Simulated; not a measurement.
**CHSi (doublet): trial inputs and their diagnosis at distance Si1–C2 = 2.046 Å**

2 inputs are run for CHSi (doublet) as typed; the log has to tell whether the result can be used and what must change.

Program: an electronic-structure code, Gaussian basis. Level of theory: the settings change from run to run. These are calculated values, not measurements.

### Step 1. The geometry

The geometry derives from a PBE0/def2-TZVP stationary point (not a proven minimum). One bond is set to the value named and the two fragments are kept rigid.

3 atoms, charge 0, spin multiplicity 2.

Atoms are counted from 1 here; the program's logs count them from 0.

Bond lengths: Si1–C2 2.046 Å, C2–H3 1.079 Å. Angles: Si1–C2–H3 180.0°.

### Step 2. Attempt 1

in.yaml

```yaml
crystal:
  periodic: [false, false, false]
  atoms:
    - {symbol: Si, position_ang: [0.000000, 0.000000, 1.723808]}
    - {symbol: C, position_ang: [0.000000, 0.000000, -0.322192]}
    - {symbol: H, position_ang: [0.000000, 0.000000, -1.401615]}
basis:
  gaussian: {orbitals: cc-pVDZ}
magnetization: {spin_polarized: true, initial_magnetization: 1}
hamiltonian: {xc: {name: B3LYP}}
correlation: {method: ccsd_t, electrons: all}
scf: {lower_state_search: light}
frozen_core: true
```

Run with:

```console
> dft run in.yaml --threads 1 --pin off --events-out ev --progress --plain --max-ram 2393MiB
```

Log:

```text
Error: YAML parse error: error: line 13 column 1: unknown field `frozen_core`, expected one of crystal, accuracy, basis, kpoints, hamiltonian, magnetization, projection, total_charge, correlation, batch, efield, external_charges, scf, relax, neb, saddle, md, ramp, phonons, dielectric, real_time, elastic, magnetic_configurations, gw, evaluate, workflow, output, checkpoint, execution
  --> <input>:13:1
   |
11 | correlation: {method: ccsd_t, electrons: all}
12 | scf: {lower_state_search: light}
13 | frozen_core: true
   | ^ unknown field `frozen_core`, expected one of crystal, accuracy, basis, kpoints, hamiltonian, magnetization, projection, total_charge, correlation, batch, efield, external_charges, scf, relax, neb, saddle, md, ramp, phonons, dielectric, real_time, elastic, magnetic_configurations, gw, evaluate, workflow, output, checkpoint, execution
```

It took 0.03 s on 1 thread of Arm Neoverse N1, shared host.

**Diagnosis.** The run was refused. The input holds a key that the program doesn't read here. Fix: remove it or spell it as the reference does.

### Step 3. Attempt 2

in.yaml

```yaml
crystal:
  periodic: [false, false, false]
  atoms:
    - {symbol: Si, position_ang: [0.000000, 0.000000, 1.723808]}
    - {symbol: C, position_ang: [0.000000, 0.000000, -0.322192]}
    - {symbol: H, position_ang: [0.000000, 0.000000, -1.401615]}
basis:
  gaussian: {orbitals: 6-31G}
magnetization: {spin_polarized: false, initial_magnetization: 1}
correlation: {method: mp2, frozen_orbitals: {Si: 0}}
accuracy: high
```

The command is unchanged.

Log:

```text
Functional definition: HF
  name "HF"
  cite "Fock, Z. Phys. 61, 126 (1930) doi:10.1007/BF01340294"
  parent pbe
  exchange = exact_x
  correlation = 0
Error: "frozen_orbitals" has no count for C
```

Run time: 0.06 s. Hardware: 1 thread of Arm Neoverse N1, shared host.

What is wrong: The run was refused. The frozen-orbital counts are incomplete or too large. Cure: leave frozen_orbitals out, or give each element a count that its core has.

### Step 4. How the runs ended

```tsv
attempt	level	ended	cause	time
1	CCSD(T)/cc-pVDZ	refused	the input holds a key that the program doesn't read here	0.03 s
2	MP2 on ROHF/6-31G	refused	the frozen-orbital counts are incomplete or too large	0.06 s
```

2 refused.
